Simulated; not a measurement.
# Si₂ (triplet): one geometry, many settings at distance Si1–Si2 = 1.809 Å

Aim: run Si₂ (triplet) at one geometry under a spread of methods and options, and see what each costs and gives.

The runs use an electronic-structure code, Gaussian basis; the settings change from run to run.

24 further runs of the same task are left out: 1 for a mislabelled method, 20 that didn't finish, 3 set aside as unsound or not needed.

### 1 The system

The geometry derives from a PBE0/def2-TZVP stationary point (not a proven minimum). One bond is set to the value named and the two fragments are kept rigid.

2 atoms, charge 0, spin multiplicity 3.

Atoms are counted from 1 here; the program's logs count them from 0.

Bond lengths: Si1–Si2 1.809 Å.

Geometry (Å):

```xyz
2
Si2
Si    0.00000    0.00000    0.00000
Si    0.00000    0.00000    1.80900
```

### 2 HF/cc-pVDZ

in.yaml reads:

```yaml
crystal:
  periodic: [false, false, false]
  atoms:
    - {symbol: Si, position_ang: [0.000000, 0.000000, 0.000000]}
    - {symbol: Si, position_ang: [0.000000, 0.000000, 1.809000]}
basis:
  gaussian: {orbitals: cc-pVDZ}
magnetization: {spin_polarized: false, initial_magnetization: 2}
hamiltonian: {xc: hf}
output: {orbitals: {seedname: orbitals}}
```

On the command line:

```
$ dft run in.yaml --threads 1 --pin off --events-out ev --progress --plain --max-ram 2393MiB
```

Output:

```text
Functional definition: HF
  name "HF"
  cite "Fock, Z. Phys. 61, 126 (1930) doi:10.1007/BF01340294"
  parent pbe
  exchange = exact_x
  correlation = 0
370 factors; integrals over basis functions are off by at most 1.2e-3 eV
mean field evaluation 1: about -15718.7821 eV, gradient 4.7e0 eV
mean field evaluation 2: about -15719.0377 eV, gradient 5.1e0 eV
mean field evaluation 4: about -15719.2334 eV, gradient 3.4e-1 eV
mean field evaluation 8: about -15719.2367 eV, gradient 1.1e-2 eV
mean field evaluation 16: about -15719.0067 eV, gradient 2.6e0 eV
mean field evaluation 32: about -15718.9120 eV, gradient 5.7e-1 eV
mean field evaluation 64: about -15719.0307 eV, gradient 5.1e0 eV
mean field evaluation 96: about -15719.2361 eV, gradient 2.2e-1 eV
mean field -15719.23669686 eV, -577.6712937285 hartree, gradient 1.7e-5 eV, S^2 2.000000; 4 other end points of the search recorded, 0 dependent functions left out
reference -15719.23669686 eV, -577.6712937285 hartree; 15, 13 occupied and 21, 23 virtual orbitals, 370 factors
Total energy: -15719.23669686 eV, -577.6712937285 hartree
```

Wall time 0.48 s (1 thread of Arm Neoverse V1, shared host).

### 3 CCSDT(Q)/B on UHF/STO-3G

in.yaml reads:

```yaml
crystal:
  periodic: [false, false, false]
  atoms:
    - {symbol: Si, position_ang: [0.000000, 0.000000, 0.000000]}
    - {symbol: Si, position_ang: [0.000000, 0.000000, 1.809000]}
basis:
  gaussian: {orbitals: STO-3G}
magnetization: {spin_polarized: true, initial_magnetization: 2}
correlation: {method: ccsdt_q_b, electrons: valence}
scf: {lower_state_search: off}
```

Launched as before.

Output:

```text
Functional definition: HF
  name "HF"
  cite "Fock, Z. Phys. 61, 126 (1930) doi:10.1007/BF01340294"
  parent pbe
  exchange = exact_x
  correlation = 0
these checks for a lower state are left out or cut short: stability, starts, cluster_reference, orbital_swaps, neighbouring_geometries, increment
298 factors; integrals over basis functions are off by at most 2.2e-8 eV
mean field evaluation 1: about -15536.6895 eV, gradient 3.2e0 eV
mean field evaluation 2: about -15536.6928 eV, gradient 3.2e0 eV
mean field evaluation 4: about -15536.8013 eV, gradient 1.6e-1 eV
mean field evaluation 8: about -15536.8017 eV, gradient 1.1e-6 eV
mean field -15536.80171877 eV, -570.9669319424 hartree, gradient 1.0e-6 eV, S^2 2.008882; 0 other end points of the search recorded, 0 dependent functions left out
10 core orbitals not correlated: weight in the atoms' cores, before any rotation towards them, 0.999 or more for the frozen orbitals, at most 0.000 for the correlated occupied ones
reference -15536.80171877 eV, -570.9669319424 hartree; 5, 3 occupied and 3, 5 virtual orbitals, 298 factors
second order -2.14092957 eV of doubles, -0.00000000 eV of singles
cycle   1  -2.34391265 eV  change   -2.0e-1 eV  update   6.8e-2
cycle   2  -2.52452755 eV  change   -1.8e-1 eV  update   3.0e-2
cycle   3  -2.57645140 eV  change   -5.2e-2 eV  update   1.4e-2
cycle   4  -2.58966121 eV  change   -1.3e-2 eV  update   6.0e-3
cycle   5  -2.58936127 eV  change    3.0e-4 eV  update   1.8e-3
cycle   6  -2.58936598 eV  change   -4.7e-6 eV  update   5.4e-4
cycle   7  -2.58946598 eV  change   -1.0e-4 eV  update   2.9e-4
cycle   8  -2.58952244 eV  change   -5.6e-5 eV  update   1.8e-4
cycle   9  -2.58958852 eV  change   -6.6e-5 eV  update   6.0e-5
cycle  10  -2.58956991 eV  change    1.9e-5 eV  update   2.0e-5
cycle  11  -2.58956508 eV  change    4.8e-6 eV  update   6.1e-6
cycle  12  -2.58956353 eV  change    1.5e-6 eV  update   3.2e-6
cycle  13  -2.58956344 eV  change    9.4e-8 eV  update   6.4e-7
perturbative correction -0.02669905 eV, -0.0009811721 hartree
Total energy: -15539.41798126 eV, -571.0630778157 hartree
Checks for a lower state left out: stability, starts, cluster_reference, orbital_swaps, neighbouring_geometries, increment
```

Wall time 1.6 s (1 thread of Arm Neoverse V1, shared host).

From the report: ⟨S²⟩ of the determinant 2.009 (pure triplet: 2.00); correlation -2.6163 eV; T1 0.016; largest double amplitude 0.16.

### 4 CCSD(T) on UHF/6-31G*

in.yaml reads:

```yaml
crystal:
  periodic: [false, false, false]
  atoms:
    - {symbol: Si, position_ang: [0.000000, 0.000000, 0.000000]}
    - {symbol: Si, position_ang: [0.000000, 0.000000, 1.809000]}
basis:
  gaussian: {orbitals: "6-31G*"}
magnetization: {spin_polarized: true, initial_magnetization: 2}
correlation: {method: ccsd_t, electrons: valence}
scf: {lower_state_search: light}
```

The command is unchanged.

Output:

```text
Functional definition: HF
  name "HF"
  cite "Fock, Z. Phys. 61, 126 (1930) doi:10.1007/BF01340294"
  parent pbe
  exchange = exact_x
  correlation = 0
332 factors; integrals over basis functions are off by at most 1.5e-3 eV
mean field evaluation 1: about -15717.8650 eV, gradient 5.1e0 eV
mean field evaluation 2: about -15718.1417 eV, gradient 5.2e0 eV
mean field evaluation 4: about -15718.4440 eV, gradient 4.1e-1 eV
mean field evaluation 8: about -15718.4492 eV, gradient 4.8e-3 eV
mean field evaluation 16: about -15718.4427 eV, gradient 4.5e-1 eV
mean field evaluation 32: about -15718.4497 eV, gradient 7.0e-5 eV
mean field evaluation 64: about -15718.4286 eV, gradient 1.3e0 eV
mean field evaluation 96: about -15718.0366 eV, gradient 1.5e-6 eV
mean field evaluation 128: about -15718.4090 eV, gradient 4.6e-1 eV
mean field evaluation 160: about -15718.4492 eV, gradient 3.0e-6 eV
mean field evaluation 192: about -15718.0366 eV, gradient 7.2e-4 eV
mean field evaluation 224: about -15718.0452 eV, gradient 2.0e-1 eV
mean field evaluation 256: about -15715.5086 eV, gradient 4.2e-2 eV
mean field evaluation 288: about -15715.5439 eV, gradient 3.5e-1 eV
mean field evaluation 320: about -15718.1374 eV, gradient 5.2e0 eV
mean field evaluation 352: about -15716.4213 eV, gradient 2.1e-1 eV
mean field evaluation 384: about -15715.5087 eV, gradient 2.0e-4 eV
mean field evaluation 416: about -15718.4329 eV, gradient 7.1e-1 eV
mean field evaluation 448: about -15716.4484 eV, gradient 1.7e-3 eV
mean field evaluation 480: about -15715.4719 eV, gradient 9.9e-3 eV
mean field evaluation 512: about -15718.4492 eV, gradient 1.5e-3 eV
mean field evaluation 544: about -15715.4718 eV, gradient 2.0e-2 eV
mean field -15718.44971765 eV, -577.6423727757 hartree, gradient 2.0e-7 eV, S^2 2.022114; 19 other end points of the search recorded, 0 dependent functions left out
determinant -15718.44971765 eV, -577.6423727757 hartree, with singles and doubles -15722.79543072 eV, -577.8020747854 hartree
determinant -15718.44920021 eV, -577.6423537601 hartree, with singles and doubles -15722.80340415 eV, -577.8023678037 hartree
determinant -15718.03656199 eV, -577.6271895855 hartree, with singles and doubles -15721.96684388 eV, -577.7716247808 hartree
determinant -15716.44836765 eV, -577.5688245198 hartree, with singles and doubles -15720.69221998 eV, -577.7247832163 hartree
determinant -15715.76459739 eV, -577.5436964262 hartree, with singles and doubles -15719.52347661 eV, -577.6818326898 hartree
determinant -15715.50872987 eV, -577.5342934682 hartree, with singles and doubles -15719.21533431 eV, -577.6705086689 hartree
determinant -15715.47188919 eV, -577.5329395984 hartree, with singles and doubles -15719.13112879 eV, -577.6674141731 hartree
determinant -15718.44971765 eV, -577.6423727757 hartree, with singles and doubles -15722.80181545 eV, -577.8023094201 hartree
determinant -15718.44920021 eV, -577.6423537601 hartree, with singles and doubles -15722.80344676 eV, -577.8023693695 hartree
mean field evaluation 576: about -15718.4492 eV, gradient 6.4e-6 eV
10 core orbitals not correlated: weight in the atoms' cores, before any rotation towards them, 1.000 or more for the frozen orbitals, at most 0.000 for the correlated occupied ones
reference -15718.44920021 eV, -577.6423537601 hartree; 5, 3 occupied and 23, 25 virtual orbitals, 332 factors
second order -3.65008913 eV of doubles, -0.00000000 eV of singles
cycle   1  -4.35424808 eV  change   -1.5e-6 eV  update   7.5e-7
perturbative correction -0.22699159 eV, -0.0083417870 hartree
Total energy: -15723.03043987 eV, -577.8107112125 hartree
```

Wall time 3.3 s (1 thread of Arm Neoverse V1, shared host).

From the report: ⟨S²⟩ of the determinant 2.015 (pure triplet: 2.00); correlation -4.5812 eV; T1 0.018; largest double amplitude 0.09.

### 5 CCSD on ROHF/cc-pVTZ-DK

in.yaml reads:

```yaml
crystal:
  periodic: [false, false, false]
  atoms:
    - {symbol: Si, position_ang: [0.000000, 0.000000, 0.000000]}
    - {symbol: Si, position_ang: [0.000000, 0.000000, 1.809000]}
basis:
  gaussian: {orbitals: cc-pVTZ-DK}
magnetization: {spin_polarized: false, initial_magnetization: 2}
correlation: {method: ccsd, electrons: outside_noble_gas}
```

Same command.

Output:

```text
Functional definition: HF
  name "HF"
  cite "Fock, Z. Phys. 61, 126 (1930) doi:10.1007/BF01340294"
  parent pbe
  exchange = exact_x
  correlation = 0
416 factors; integrals over basis functions are off by at most 8.2e-4 eV
mean field evaluation 1: about -15752.0758 eV, gradient 6.6e0 eV
mean field evaluation 2: about -15752.3853 eV, gradient 6.7e0 eV
mean field evaluation 4: about -15752.6287 eV, gradient 3.7e-1 eV
mean field evaluation 8: about -15752.6326 eV, gradient 8.5e-2 eV
mean field evaluation 16: about -15752.2588 eV, gradient 1.5e0 eV
mean field evaluation 32: about -15752.6328 eV, gradient 6.0e-6 eV
mean field evaluation 64: about -15752.5090 eV, gradient 4.7e0 eV
mean field evaluation 96: about -15752.3786 eV, gradient 6.7e0 eV
mean field evaluation 128: about -15752.3358 eV, gradient 8.0e-2 eV
mean field evaluation 160: about -15752.6328 eV, gradient 6.6e-4 eV
mean field evaluation 192: about -15752.6320 eV, gradient 2.3e-1 eV
mean field -15752.63275536 eV, -578.8985762416 hartree, gradient 6.2e-6 eV, S^2 2.000000; 12 other end points of the search recorded, 0 dependent functions left out
mean field evaluation 224: about -15752.8015 eV, gradient 3.1e-1 eV
mean field evaluation 256: about -15752.6842 eV, gradient 6.8e-1 eV
mean field evaluation 288: about -15752.7801 eV, gradient 4.5e-1 eV
mean field evaluation 320: about -15752.4962 eV, gradient 5.6e-1 eV
determinant -15752.63275536 eV, -578.8985762416 hartree, with singles and doubles -15758.24085897 eV, -579.1046702477 hartree
determinant -15752.33587657 eV, -578.8876661472 hartree, with singles and doubles -15757.53466927 eV, -579.0787182550 hartree
determinant -15750.56408423 eV, -578.8225539797 hartree, with singles and doubles -15755.97774924 eV, -579.0215024992 hartree
10 core orbitals not correlated: weight in the atoms' cores, before any rotation towards them, 1.000 or more for the frozen orbitals, at most 0.000 for the correlated occupied ones
reference -15752.63275536 eV, -578.8985762416 hartree; 5, 3 occupied and 53, 55 virtual orbitals, 416 factors
second order -4.81816441 eV of doubles, -0.09526793 eV of singles
cycle   1  -5.51524634 eV  change   -2.5e-1 eV  update   1.9e-2
cycle   2  -5.52919234 eV  change   -1.4e-2 eV  update   3.9e-3
cycle   3  -5.52809806 eV  change    1.1e-3 eV  update   1.2e-3
cycle   4  -5.52856478 eV  change   -4.7e-4 eV  update   3.6e-4
cycle   5  -5.52848935 eV  change    7.5e-5 eV  update   1.2e-4
cycle   6  -5.52848831 eV  change    1.0e-6 eV  update   3.5e-5
cycle   7  -5.52850765 eV  change   -1.9e-5 eV  update   1.2e-5
cycle   8  -5.52851264 eV  change   -5.0e-6 eV  update   4.2e-6
Total energy: -15758.16126800 eV, -579.1017453337 hartree
Relativity: scalar
```

Wall time 4.8 s (1 thread of Arm Neoverse V1, shared host).

From the report: correlation -5.5285 eV; T1 0.022; largest double amplitude 0.08.

### 6 NEVPT2(2,5)/cc-pVDZ

in.yaml reads:

```yaml
crystal:
  periodic: [false, false, false]
  atoms:
    - {symbol: Si, position_ang: [0.000000, 0.000000, 0.000000]}
    - {symbol: Si, position_ang: [0.000000, 0.000000, 1.809000]}
basis:
  gaussian: {orbitals: cc-pVDZ}
magnetization: {spin_polarized: false, initial_magnetization: 2}
correlation: {method: sc_nevpt2, electrons: outside_noble_gas, active_space: {window: {electrons: 2, orbitals: 5}}}
```

The command is unchanged.

Output:

```text
Functional definition: HF
  name "HF"
  cite "Fock, Z. Phys. 61, 126 (1930) doi:10.1007/BF01340294"
  parent pbe
  exchange = exact_x
  correlation = 0
370 factors; integrals over basis functions are off by at most 1.2e-3 eV
mean field evaluation 1: about -15718.7821 eV, gradient 4.7e0 eV
mean field evaluation 2: about -15719.0377 eV, gradient 5.1e0 eV
mean field evaluation 4: about -15719.2334 eV, gradient 3.4e-1 eV
mean field evaluation 8: about -15719.2367 eV, gradient 1.1e-2 eV
mean field evaluation 16: about -15718.7812 eV, gradient 4.7e0 eV
mean field evaluation 32: about -15718.9141 eV, gradient 1.7e-4 eV
mean field evaluation 64: about -15719.2366 eV, gradient 6.7e-2 eV
mean field -15719.23669686 eV, -577.6712937285 hartree, gradient 1.4e-6 eV, S^2 2.000000; 10 other end points of the search recorded, 0 dependent functions left out
reference -15719.23669686 eV, -577.6712937285 hartree; 15, 13 occupied and 21, 23 virtual orbitals, 370 factors
state -15719.31682741 eV, -577.6742384716 hartree
state -15719.31682741 eV, -577.6742384716 hartree; corrected -15723.19273062 eV, -577.8166752876 hartree
WARN: 1 active orbitals are nearly empty or full. The corrections depend on them more than the energy does, and are more stable in an active space without them
Total energy: -15723.19273062 eV, -577.8166752876 hartree
```

Run time: 3.7 s. Hardware: 1 thread of Arm Neoverse V1, shared host.

From the report: 12 determinants; active occupations 1.00, 1.00, 0.00, 0.00, 0.00. The report marks this result as in doubt.

### 7 The runs in one table

Where basis and cores are those of an earlier UCCSDT(Q)/cc-pVDZ run (-15724.1635 eV), and the state is the same kind, the miss against it is given. † marks a result that the program doubts.

| level | correlated | functions | energy (eV) | from UCCSDT(Q) (meV) | time |
| --- | --- | --- | --- | --- | --- |
| HF/cc-pVDZ |  | 36 | -15719.2367 | 4926.8 | 0.48 s |
| CCSDT(Q)/B on UHF/STO-3G | valence | 18 | -15539.4180 |  | 1.6 s |
| CCSD(T) on UHF/6-31G* | valence | 38 | -15723.0304 |  | 3.3 s |
| CCSD on ROHF/cc-pVTZ-DK | outside noble gas | 68 | -15758.1613 |  | 4.8 s |
| NEVPT2(2,5)/cc-pVDZ † | outside noble gas | 36 | -15723.1927 | 970.8 | 3.7 s |

### 8 What came out

```
quantity                           value
    runs                               5
quickest              HF/cc-pVDZ, 0.48 s
 slowest  CCSD on ROHF/cc-pVTZ-DK, 4.8 s
```

**Reading.** Total energies in different bases, with other cores or another treatment of relativity can't be set against each other. CCSD on ROHF/cc-pVTZ-DK took 10 times as long as HF/cc-pVDZ; the jobs differ in more than the method. Hartree-Fock, CASSCF and CASCI lack dynamic correlation by design.
